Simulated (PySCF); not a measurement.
# N-Ethylacetamide (C4H9NO): NMR shifts, electronic excitations and K edges in gas and solvents

Aim: compute the NMR shifts, electronic excitations and K edges of N-Ethylacetamide (C4H9NO) (`CCNC(C)=O`), and see what a dielectric continuum does where one was used.

The runs use PySCF 2.14.0, with density-fitted response routines of our own; the level of theory stands in each step. All values are computed, except where a source is named. Atoms count from 0, in the outputs and in this text.

**What was measured.**

Pretsch, Buehlmann, Badertscher, Structure Determination of Organic Compounds, 4th ed. (2009) reports, for a solution: 13C shift of C1 against TMS 34.4 ppm; 13C shift of C0 against TMS 14.6 ppm; 1H shift of H9, H10 against TMS 3.26 ppm; 1H shift of H6, H7, H8 against TMS 1.14 ppm.

How close the calculation comes is told below.

## (1) The starting structure

15 atoms, charge 0, multiplicity 1; geometry from: GFN2-xTB.

Bonds of the start (Å): C0–C1 1.53, C1–N2 1.45, N2–C3 1.35, C3–C4 1.52, C3–O5 1.21, C0–H6 1.09, C0–H7 1.09, C0–H8 1.09, C1–H9 1.09, C1–H10 1.10, N2–H11 1.01, C4–H12 1.09, C4–H13 1.09, C4–H14 1.09.

## (2) Geometry optimisation at PBE0-D3(BJ)/def2-SVP

The job: settings as JSON, then the geometry in Å.

```
{"job": {"xc": "PBE0", "basis": "def2-SVP", "d3": "d3bj", "grid": 1, "kind": "geom"}, "charge": 0, "multiplicity": 1}
C     -2.184080    -0.205108     0.236432
C     -1.202214    -0.045521    -0.919636
N      0.154659    -0.332470    -0.513185
C      1.128477     0.607704    -0.471679
C      2.450139     0.081007     0.052649
O      0.956699     1.750766    -0.833449
H     -2.174578    -1.227175     0.611335
H     -1.920018     0.466739     1.049404
H     -3.190855     0.030592    -0.096811
H     -1.201102     0.985289    -1.280129
H     -1.481813    -0.710602    -1.744467
H      0.344606    -1.256300    -0.158614
H      2.333374    -0.271331     1.075301
H      2.795978    -0.744296    -0.565663
H      3.186314     0.878696     0.030943
```

What it wrote:

```text
step   0  E = -287.30677701  max force = 0.011435
step   1  E = -287.30798772  max force = 0.002644
step   2  E = -287.30801046  max force = 0.000799
step   3  E = -287.30800409  max force = 0.001375
step   4  E = -287.30802238  max force = 0.000332
optimisation converged
```

It took 25 s on 1 thread, shared host.

The steps of the relaxation:

| step | energy from step 0 (eV) | largest force component (eV/Å) |
| --- | --- | --- |
| 0 | 0.0000 | 0.5880 |
| 1 | -0.0329 | 0.1360 |
| 2 | -0.0336 | 0.0411 |
| 3 | -0.0334 | 0.0707 |
| 4 | -0.0339 | 0.0171 |

Close pairs (by a distance rule), those that changed most:

| bond | before (Å) | after (Å) | change (Å) |
| --- | --- | --- | --- |
| C0–H8 | 1.086 | 1.101 | +0.014 |
| C0–H6 | 1.089 | 1.102 | +0.013 |
| C4–H12 | 1.088 | 1.101 | +0.013 |
| C4–H13 | 1.088 | 1.101 | +0.013 |
| C0–H7 | 1.087 | 1.100 | +0.013 |
| N2–C3 | 1.354 | 1.364 | +0.010 |
| C4–H14 | 1.086 | 1.096 | +0.010 |
| C1–H10 | 1.096 | 1.104 | +0.008 |

The next job starts from the end point, and lists it.

| at the end point | value |
| --- | --- |
| point group (found at 0.08 Å tolerance) | C1 |
| rotational constants (GHz, main isotopes) | 7.573, 2.052, 1.807 |
| dipole moment (D) | 3.66 |

## (3) NMR shieldings: PBE0/pcSseg-1 in chloroform

The job: settings as JSON, then the geometry in Å.

```
{"job": {"kind": "nmr", "xc": "PBE0", "basis": "pcSseg-1", "solvent": "chloroform", "pop": true}, "charge": 0, "multiplicity": 1}
C     -2.129240    -0.222175     0.197232
C     -1.131399    -0.106474    -0.943247
N      0.221647    -0.414447    -0.548541
C      1.203277     0.531324    -0.488568
C      2.541519     0.018255    -0.000223
O      1.021380     1.689925    -0.805041
H     -2.152914    -1.242147     0.613933
H     -1.872678     0.471889     1.011478
H     -3.145738     0.017447    -0.150082
H     -1.100565     0.923829    -1.325133
H     -1.431399    -0.757253    -1.783055
H      0.430893    -1.351044    -0.229112
H      2.463544    -0.356699     1.032062
H      2.902305    -0.807113    -0.632910
H      3.263811     0.841557    -0.030420
```

Level: GIAO PBE0/pcSseg-1 NMR shielding, non-relativistic, IEF-PCM chloroform.

What it wrote:

```text
coarse grid: 12072 points
cycle   1  E = -287.3082975709  dE =  6.959e-01  |g| = 8.196e-01  |ddm| = 3.234e+00
cycle   2  E = -286.9880663473  dE =  3.202e-01  |g| = 1.530e+00  |ddm| = 1.958e+00
cycle   3  E = -287.4334094111  dE = -4.453e-01  |g| = 1.803e-01  |ddm| = 1.451e+00
cycle   4  E = -287.4400885556  dE = -6.679e-03  |g| = 5.687e-02  |ddm| = 1.575e-01
cycle   5  E = -287.4406956315  dE = -6.071e-04  |g| = 1.826e-02  |ddm| = 4.147e-02
cycle   6  E = -287.4407677602  dE = -7.213e-05  |g| = 3.577e-03  |ddm| = 1.378e-02
cycle   7  E = -287.4407702657  dE = -2.505e-06  |g| = 8.425e-04  |ddm| = 2.529e-03
final grid: 115384 points
cycle   8  E = -287.4844434973  dE = -1.972e-05  |g| = 1.164e-02  |ddm| = 2.192e-02
cycle   9  E = -287.4843904454  dE =  5.305e-05  |g| = 2.044e-02  |ddm| = 2.180e-02
cycle  10  E = -287.4844706236  dE = -8.018e-05  |g| = 2.199e-03  |ddm| = 1.484e-02
cycle  11  E = -287.4844716478  dE = -1.024e-06  |g| = 1.303e-04  |ddm| = 1.530e-03
cycle  12  E = -287.4844716501  dE = -2.329e-09  |g| = 8.912e-05  |ddm| = 1.829e-04
cycle  13  E = -287.4844716518  dE = -1.647e-09  |g| = 1.567e-05  |ddm| = 7.439e-05
cycle  14  E = -287.4844716518  dE = -4.241e-11  |g| = 6.558e-06  |ddm| = 1.440e-05
converged SCF energy = -287.4844716518

GIAO shielding tensors (ppm)
atom      isotropic    diamagn.    paramagn.     s11        s22        s33       span
  0 C      166.863     247.521     -80.657    149.524    165.589    185.476     35.952
  1 C      151.016     244.980     -93.963    121.382    160.567    171.101     49.720
  2 N      123.927     331.014    -207.086     13.745    150.825    207.212    193.467
  3 C       13.703     246.955    -233.252    -71.494     16.136     96.468    167.963
  4 C      160.470     249.659     -89.188    133.271    154.287    193.853     60.582
  5 O      -56.986     404.043    -461.030   -357.232   -151.016    337.289    694.520
  6 H       30.208      29.981       0.226     26.343     28.511     35.769      9.426
  7 H       30.267      30.752      -0.485     26.419     28.832     35.549      9.130
  8 H       30.225      28.023       2.202     25.978     27.248     37.449     11.471
  9 H       27.260      31.156      -3.896     22.677     28.145     30.958      8.281
 10 H       28.710      29.267      -0.557     22.641     28.064     35.424     12.783
 11 H       26.424      36.460     -10.036     20.822     28.640     29.809      8.988
 12 H       29.158      29.529      -0.371     25.473     28.417     33.584      8.111
 13 H       29.178      28.020       1.158     25.425     28.335     33.775      8.350
 14 H       29.663      27.496       2.167     25.724     28.129     35.137      9.413
```

Wall time 13 s (1 thread, shared host).

The references, computed at this level on geometries of the same kind, shield at (ppm): 1H TMS 31.25, 13C TMS 185.2, 15N NH3 267.8, 17O H2O 341.0. Their shielding less the atom's gives the shift. The references are single molecules in the same continuum, so shifts against H2O, NH3, PH3, H3PO4 or CFCl3 are not on the usual liquid scales and can be off by tens of ppm. Atoms listed in one row are averaged.

| atoms | environment | σ (ppm) | δ (ppm) | measured |
| --- | --- | --- | --- | --- |
| C3 | amide carbonyl carbon | 13.7 | 171.5 | – |
| C1 | sp3 CH2 bonded to N | 151.0 | 34.1 | 34.4 |
| C4 | methyl carbon α to a carbonyl | 160.5 | 24.7 | – |
| C0 | methyl carbon | 166.9 | 18.3 | 14.6 |
| H11 | hydrogen on an amide-type nitrogen | 26.42 | 4.82 | – |
| H9, H10 | hydrogen on an sp3 CH2 bonded to N | 27.98 | 3.26 | 3.26 |
| H12, H13, H14 | hydrogen on a methyl carbon α to a carbonyl | 29.33 | 1.91 | – |
| H6, H7, H8 | hydrogen on a methyl carbon | 30.23 | 1.01 | 1.14 |
| N2 | amide-type nitrogen | 123.9 | 143.9 | – |
| O5 | amide-type carbonyl oxygen | -57.0 | 398.0 | – |

Measured data from: solution, not stated per compound (mostly CDCl3 or CCl4); Pretsch, Buehlmann, Badertscher, Structure Determination of Organic Compounds, 4th ed. (2009), against TMS.

Charges from the same density, by scheme (e):

| atoms | Mulliken | IAO | Hirshfeld | ESP fit |
| --- | --- | --- | --- | --- |
| C0 | -0.31 | -0.42 | -0.12 | -0.39 |
| C1 | -0.05 | -0.15 | -0.02 | 0.47 |
| N2 | -0.50 | -0.34 | -0.10 | -0.77 |
| C3 | 0.36 | 0.44 | 0.17 | 0.80 |
| C4 | -0.28 | -0.48 | -0.12 | -0.64 |
| O5 | -0.49 | -0.55 | -0.33 | -0.63 |

Mayer bond orders: C0–C1 1.06, C1–N2 0.91, N2–C3 1.18, C3–C4 1.00, C3–O5 1.87.

## (4) Shielding tensors: PBE0/pcSseg-1 in water

Same as in step 3 but for these lines:

```diff
@@ -1,2 +1,2 @@
-{"job": {"kind": "nmr", "xc": "PBE0", "basis": "pcSseg-1", "solvent": "chloroform", "pop": true}, "charge": 0, "multiplicity": 1}
+{"job": {"kind": "nmr", "xc": "PBE0", "basis": "pcSseg-1", "solvent": "water", "pop": false}, "charge": 0, "multiplicity": 1}
 C     -2.129240    -0.222175     0.197232
```

Method: GIAO PBE0/pcSseg-1 NMR shielding, non-relativistic, IEF-PCM water.

What it wrote:

```text
coarse grid: 12072 points
cycle   1  E = -287.3166851279  dE =  6.876e-01  |g| = 8.120e-01  |ddm| = 3.234e+00
cycle   2  E = -287.0352883150  dE =  2.814e-01  |g| = 1.465e+00  |ddm| = 1.816e+00
cycle   3  E = -287.4380349211  dE = -4.027e-01  |g| = 1.719e-01  |ddm| = 1.327e+00
cycle   4  E = -287.4440897159  dE = -6.055e-03  |g| = 5.265e-02  |ddm| = 1.473e-01
cycle   5  E = -287.4446031602  dE = -5.134e-04  |g| = 1.743e-02  |ddm| = 3.821e-02
cycle   6  E = -287.4446691858  dE = -6.603e-05  |g| = 3.192e-03  |ddm| = 1.293e-02
cycle   7  E = -287.4446711651  dE = -1.979e-06  |g| = 7.867e-04  |ddm| = 2.243e-03
final grid: 115384 points
cycle   8  E = -287.4883295459  dE = -2.077e-05  |g| = 1.136e-02  |ddm| = 2.183e-02
cycle   9  E = -287.4882830459  dE =  4.650e-05  |g| = 1.946e-02  |ddm| = 2.078e-02
cycle  10  E = -287.4883555620  dE = -7.252e-05  |g| = 2.101e-03  |ddm| = 1.388e-02
cycle  11  E = -287.4883564927  dE = -9.307e-07  |g| = 1.250e-04  |ddm| = 1.447e-03
cycle  12  E = -287.4883564947  dE = -1.963e-09  |g| = 9.070e-05  |ddm| = 1.736e-04
cycle  13  E = -287.4883564964  dE = -1.691e-09  |g| = 1.558e-05  |ddm| = 7.337e-05
cycle  14  E = -287.4883564964  dE = -4.286e-11  |g| = 6.562e-06  |ddm| = 1.350e-05
converged SCF energy = -287.4883564964

GIAO shielding tensors (ppm)
atom      isotropic    diamagn.    paramagn.     s11        s22        s33       span
  0 C      167.183     247.575     -80.392    149.814    165.972    185.763     35.949
  1 C      150.998     245.154     -94.155    121.339    160.733    170.923     49.583
  2 N      121.864     331.089    -209.226      8.221    152.529    204.842    196.621
  3 C       12.344     247.118    -234.774    -69.554      9.700     96.886    166.440
  4 C      160.279     249.373     -89.094    133.081    153.651    194.105     61.023
  5 O      -42.290     404.779    -447.070   -331.121   -133.465    337.714    668.835
  6 H       30.090      29.882       0.208     26.189     28.368     35.713      9.523
  7 H       30.330      30.816      -0.486     26.459     28.919     35.612      9.153
  8 H       30.213      28.004       2.210     25.968     27.226     37.447     11.480
  9 H       27.392      31.372      -3.980     22.807     28.360     31.010      8.203
 10 H       28.629      29.171      -0.542     22.599     27.930     35.359     12.759
 11 H       26.059      36.214     -10.154     20.449     28.308     29.420      8.971
 12 H       29.013      29.330      -0.316     25.294     28.244     33.502      8.208
 13 H       29.038      27.823       1.215     25.248     28.170     33.695      8.448
 14 H       29.762      27.514       2.249     25.828     28.244     35.215      9.387
```

Run time: 12 s. Hardware: 1 thread, shared host.

This run: δ C3 173.2, C1 34.5, C4 25.2, C0 18.3, H11 5.18, H9 3.23 ppm (means over like atoms).

## (5) Shielding tensors: WP04/pcSseg-1 in chloroform

Same as in step 4 but for these lines:

```diff
@@ -1,2 +1,2 @@
-{"job": {"kind": "nmr", "xc": "PBE0", "basis": "pcSseg-1", "solvent": "water", "pop": false}, "charge": 0, "multiplicity": 1}
+{"job": {"kind": "nmr", "xc": "WP04", "basis": "pcSseg-1", "solvent": "chloroform", "pop": false}, "charge": 0, "multiplicity": 1}
 C     -2.129240    -0.222175     0.197232
```

Level: GIAO WP04/pcSseg-1 NMR shielding, non-relativistic, IEF-PCM chloroform.

What it wrote:

```text
coarse grid: 12072 points
cycle   1  E = -294.2726435978  dE =  6.386e-01  |g| = 1.164e+00  |ddm| = 3.330e+00
cycle   2  E = -293.5000377796  dE =  7.726e-01  |g| = 2.218e+00  |ddm| = 2.884e+00
cycle   3  E = -294.4861266798  dE = -9.861e-01  |g| = 4.392e-01  |ddm| = 2.418e+00
cycle   4  E = -294.5253617801  dE = -3.924e-02  |g| = 1.314e-01  |ddm| = 3.667e-01
cycle   5  E = -294.5281671446  dE = -2.805e-03  |g| = 5.940e-02  |ddm| = 1.002e-01
cycle   6  E = -294.5289434440  dE = -7.763e-04  |g| = 8.428e-03  |ddm| = 4.344e-02
cycle   7  E = -294.5289574620  dE = -1.402e-05  |g| = 2.476e-03  |ddm| = 6.284e-03
cycle   8  E = -294.5289588206  dE = -1.359e-06  |g| = 5.107e-04  |ddm| = 2.318e-03
final grid: 115384 points
cycle   9  E = -294.5942636556  dE = -5.341e-05  |g| = 9.403e-03  |ddm| = 2.876e-02
cycle  10  E = -294.5942228977  dE =  4.076e-05  |g| = 1.706e-02  |ddm| = 1.720e-02
cycle  11  E = -294.5942816741  dE = -5.878e-05  |g| = 3.305e-03  |ddm| = 1.247e-02
cycle  12  E = -294.5942838171  dE = -2.143e-06  |g| = 1.908e-04  |ddm| = 2.254e-03
cycle  13  E = -294.5942838223  dE = -5.237e-09  |g| = 1.283e-04  |ddm| = 2.709e-04
cycle  14  E = -294.5942838261  dE = -3.815e-09  |g| = 1.787e-05  |ddm| = 1.044e-04
cycle  15  E = -294.5942838262  dE = -5.878e-11  |g| = 7.372e-06  |ddm| = 1.505e-05
converged SCF energy = -294.5942838262

GIAO shielding tensors (ppm)
atom      isotropic    diamagn.    paramagn.     s11        s22        s33       span
  0 C      153.505     248.217     -94.712    137.685    151.403    171.428     33.743
  1 C      135.699     246.699    -111.000    106.105    144.366    156.625     50.520
  2 N      109.419     333.204    -223.784     -2.499    139.531    191.227    193.726
  3 C       -0.169     249.621    -249.790    -86.568      3.409     82.652    169.220
  4 C      147.082     249.973    -102.891    122.020    140.479    178.748     56.728
  5 O      -59.458     406.728    -466.186   -346.519   -159.275    327.420    673.940
  6 H       30.499      30.728      -0.229     26.962     28.955     35.581      8.618
  7 H       30.527      32.073      -1.546     27.017     29.241     35.323      8.306
  8 H       30.512      27.770       2.742     26.700     27.752     37.084     10.385
  9 H       27.636      31.892      -4.256     23.285     28.646     30.978      7.693
 10 H       29.038      29.362      -0.324     23.556     28.452     35.104     11.548
 11 H       26.628      37.372     -10.744     21.384     28.541     29.958      8.574
 12 H       29.506      30.567      -1.061     26.129     28.846     33.544      7.415
 13 H       29.522      28.342       1.181     26.079     28.774     33.714      7.635
 14 H       29.908      27.330       2.578     26.278     28.628     34.818      8.540
```

Wall time 12 s (1 thread, shared host).

Key values: δ C3 173.3, C1 37.4, C4 26.0, C0 19.6, H11 4.92, H9 3.21 ppm (means over like atoms).

## (6) Nuclear shieldings: wB97X-D/pcSseg-1 in chloroform

Same as in step 5 but for these lines:

```diff
@@ -1,2 +1,2 @@
-{"job": {"kind": "nmr", "xc": "WP04", "basis": "pcSseg-1", "solvent": "chloroform", "pop": false}, "charge": 0, "multiplicity": 1}
+{"job": {"kind": "nmr", "xc": "wB97X-D", "basis": "pcSseg-1", "solvent": "chloroform", "pop": false}, "charge": 0, "multiplicity": 1}
 C     -2.129240    -0.222175     0.197232
```

Method: GIAO wB97X-D/pcSseg-1 NMR shielding, non-relativistic, IEF-PCM chloroform.

What it wrote:

```text
coarse grid: 12072 points
cycle   1  E = -287.5383140845  dE =  8.706e-01  |g| = 8.527e-01  |ddm| = 3.201e+00
cycle   2  E = -287.4150532337  dE =  1.233e-01  |g| = 1.231e+00  |ddm| = 1.485e+00
cycle   3  E = -287.6789592338  dE = -2.639e-01  |g| = 8.046e-02  |ddm| = 9.015e-01
cycle   4  E = -287.6800670264  dE = -1.108e-03  |g| = 4.327e-02  |ddm| = 7.263e-02
cycle   5  E = -287.6804303983  dE = -3.634e-04  |g| = 8.082e-03  |ddm| = 2.954e-02
cycle   6  E = -287.6804463503  dE = -1.595e-05  |g| = 2.935e-03  |ddm| = 8.763e-03
cycle   7  E = -287.6804489602  dE = -2.610e-06  |g| = 6.538e-04  |ddm| = 4.052e-03
final grid: 115384 points
cycle   8  E = -287.7262502261  dE = -1.763e-04  |g| = 4.785e-03  |ddm| = 3.523e-02
cycle   9  E = -287.7262524311  dE = -2.205e-06  |g| = 4.602e-03  |ddm| = 7.737e-03
cycle  10  E = -287.7262563763  dE = -3.945e-06  |g| = 8.140e-04  |ddm| = 2.965e-03
cycle  11  E = -287.7262564976  dE = -1.212e-07  |g| = 5.348e-04  |ddm| = 1.053e-03
cycle  12  E = -287.7262565482  dE = -5.060e-08  |g| = 7.829e-05  |ddm| = 4.972e-04
cycle  13  E = -287.7262565499  dE = -1.780e-09  |g| = 3.322e-05  |ddm| = 1.178e-04
cycle  14  E = -287.7262565503  dE = -3.519e-10  |g| = 5.856e-06  |ddm| = 5.953e-05
converged SCF energy = -287.7262565503

GIAO shielding tensors (ppm)
atom      isotropic    diamagn.    paramagn.     s11        s22        s33       span
  0 C      166.680     247.321     -80.641    149.323    165.705    185.012     35.689
  1 C      151.383     244.829     -93.445    122.472    160.028    171.651     49.178
  2 N      126.020     331.585    -205.565     14.946    151.799    211.315    196.369
  3 C       11.527     247.096    -235.568    -73.686     11.629     96.640    170.326
  4 C      159.691     249.458     -89.767    132.396    153.618    193.057     60.661
  5 O      -53.952     404.868    -458.820   -352.410   -148.721    339.275    691.684
  6 H       30.304      30.104       0.199     26.436     28.618     35.857      9.421
  7 H       30.361      30.924      -0.563     26.523     28.946     35.613      9.090
  8 H       30.345      28.055       2.290     26.110     27.359     37.566     11.456
  9 H       27.412      31.335      -3.923     22.828     28.307     31.102      8.273
 10 H       28.868      29.394      -0.526     22.889     28.197     35.517     12.628
 11 H       26.595      36.591      -9.996     21.005     28.806     29.975      8.969
 12 H       29.277      29.678      -0.401     25.636     28.531     33.664      8.028
 13 H       29.298      28.124       1.174     25.587     28.456     33.853      8.266
 14 H       29.739      27.513       2.226     25.760     28.232     35.225      9.466
```

Run time: 15 s. Hardware: 1 thread, shared host.

This run: δ C3 173.7, C1 33.9, C4 25.6, C0 18.6, H11 4.77, H9 3.22 ppm (means over like atoms).

## (7) Ultraviolet spectrum: PBE0/def2-SVPD

Same as in step 6 but for these lines:

```diff
@@ -1,2 +1,2 @@
-{"job": {"kind": "nmr", "xc": "wB97X-D", "basis": "pcSseg-1", "solvent": "chloroform", "pop": false}, "charge": 0, "multiplicity": 1}
+{"job": {"kind": "uv", "xc": "PBE0", "basis": "def2-SVPD", "dynamic": true, "nstates": 6, "ntriplets": 0}, "charge": 0, "multiplicity": 1}
 C     -2.129240    -0.222175     0.197232
```

Method: TDDFT PBE0/def2-SVPD, vertical, gas phase, core orbitals frozen in the response.

What it wrote:

```text
coarse grid: 12072 points
cycle   1  E = -287.1340284665  dE =  6.624e-01  |g| = 8.113e-01  |ddm| = 5.266e+00
cycle   2  E = -286.6484564744  dE =  4.856e-01  |g| = 1.742e+00  |ddm| = 4.002e+00
cycle   3  E = -287.2682063487  dE = -6.197e-01  |g| = 1.852e-01  |ddm| = 3.214e+00
cycle   4  E = -287.2752126494  dE = -7.006e-03  |g| = 7.398e-02  |ddm| = 2.866e-01
cycle   5  E = -287.2763400189  dE = -1.127e-03  |g| = 2.013e-02  |ddm| = 9.114e-02
cycle   6  E = -287.2764282881  dE = -8.827e-05  |g| = 4.509e-03  |ddm| = 2.873e-02
cycle   7  E = -287.2764326188  dE = -4.331e-06  |g| = 8.883e-04  |ddm| = 7.689e-03
final grid: 115384 points
cycle   8  E = -287.3191210826  dE = -1.982e-05  |g| = 1.161e-02  |ddm| = 1.073e-01
cycle   9  E = -287.3190527149  dE =  6.837e-05  |g| = 2.184e-02  |ddm| = 3.439e-02
cycle  10  E = -287.3191488693  dE = -9.615e-05  |g| = 2.384e-03  |ddm| = 2.443e-02
cycle  11  E = -287.3191501571  dE = -1.288e-06  |g| = 1.246e-04  |ddm| = 2.938e-03
cycle  12  E = -287.3191501601  dE = -3.025e-09  |g| = 7.411e-05  |ddm| = 3.621e-04
cycle  13  E = -287.3191501614  dE = -1.326e-09  |g| = 1.598e-05  |ddm| = 1.403e-04
cycle  14  E = -287.3191501615  dE = -6.264e-11  |g| = 2.751e-06  |ddm| = 3.051e-05
converged SCF energy = -287.3191501615

Static polarisability (au): isotropic 62.764, principal 51.361 61.457 75.474

Singlet excitations
state   eV       nm        f      main configurations
  1   5.7678    215.0   0.00086   H->L+1 0.68, H->L 0.14, H-1->L+1 0.09
  2   6.5431    189.5   0.01033   H-1->L 0.69, H->L 0.23
  3   6.7179    184.6   0.01509   H->L 0.60, H-1->L 0.20, H->L+1 0.10
  4   7.0832    175.0   0.19077   H-1->L+1 0.68, H->L+1 0.15
  5   7.6155    162.8   0.00668   H-1->L+2 0.90
  6   7.6542    162.0   0.01223   H->L+2 0.81
```

It took 26 s on 1 thread, shared host.

Frontier orbitals and where they lie:

| orbital | eV | atoms |
| --- | --- | --- |
| HOMO−3 | -10.13 | O5 29 %, C3 15 %, C4 13 % |
| HOMO−2 | -9.86 | C1 25 %, C0 22 %, H9 12 % |
| HOMO−1 | -7.39 | N2 39 %, O5 31 %, C3 9 % |
| HOMO | -7.32 | O5 63 %, N2 11 %, C3 9 % |
| LUMO | 0.42 | H11 15 %, C4 13 %, C0 12 % |
| LUMO+1 | 0.69 | C3 30 %, O5 22 %, C4 12 % |
| LUMO+2 | 1.23 | C0 17 %, C4 14 %, H12 10 % |

With each of the 6 states as a Gaussian band of 0.4 eV half-width at 1/e, the curve within the window shown has maxima at 175 nm (ε 8,200) L/(mol cm). Beyond the last state computed it falls off for lack of states. The curve at chosen wavelengths:

```csv
nm,ε (L/mol/cm)
156,482
159,948
163,2107
166,3627
169,5584
173,7751
176,8148
180,6882
183,5244
186,3645
190,2049
193,1279
196,781
200,391
203,230
206,137
210,76
213,55
216,44
220,34
223,28
227,20
230,15
233,10
237,6
240,4
```

Ground-state properties from the same run:

| property | computed |
| --- | --- |
| dipole moment (D) | 3.81 |
| polarisability (Å³) | 9.30 |
| HOMO–LUMO gap (eV) | 7.74 |
| −ε(HOMO) (eV) | 7.32 |
| C6 with itself (au) | 1741 |

(Part 1 of 2 ends here.)
